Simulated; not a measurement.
With DFT-PBEsol with PAW potentials, MgB₂ in the hexagonal phase (P6/mmm; Mg on 1a, B on 2d) relaxes to a = 3.060 Å, c = 3.509 Å. Its formation energy from the elements is -0.13 eV/atom, with no fitted shifts.

Electronic character: metallic (no gap).

An equation-of-state fit gives a bulk modulus of 146 GPa. The relaxed-ion elastic constants in GPa are C11 = 435, C12 = 62.8, C13 = 35.0, C33 = 267, C44 = 74.7. The elastic constants imply a Debye temperature near 1050 K. The highest mode at Γ lies at 690 cm⁻¹.

Measured, for comparison: ΔH_f (eV/atom) -0.32 [room temperature; 298 K; as given in Amanda Wang, Ryan Kingsbury, Matthew McDermott et al., Scientific Reports (2021), doi:10.1038/s41598-021-94550-5] against -0.13. The calculation is for a static lattice.

The PBEsol relaxation kept the symmetry of its start; of distortions, only those at the zone centre were tested. As this level gives no gap, shear constants depend on the k-mesh and smearing (Fermi–Dirac, 0.1 eV here). As this level gives no gap, phonon frequencies hold no LO–TO term and depend on the k-mesh and smearing (Fermi–Dirac, 0.1 eV here). On the denser mesh and wider smearing of the elastic run this cell carries a stress of 0.8 GPa. The references are the lowest solids computed at this level, not always the standard phases.

Potentials: the later of the program's two PAW sets.
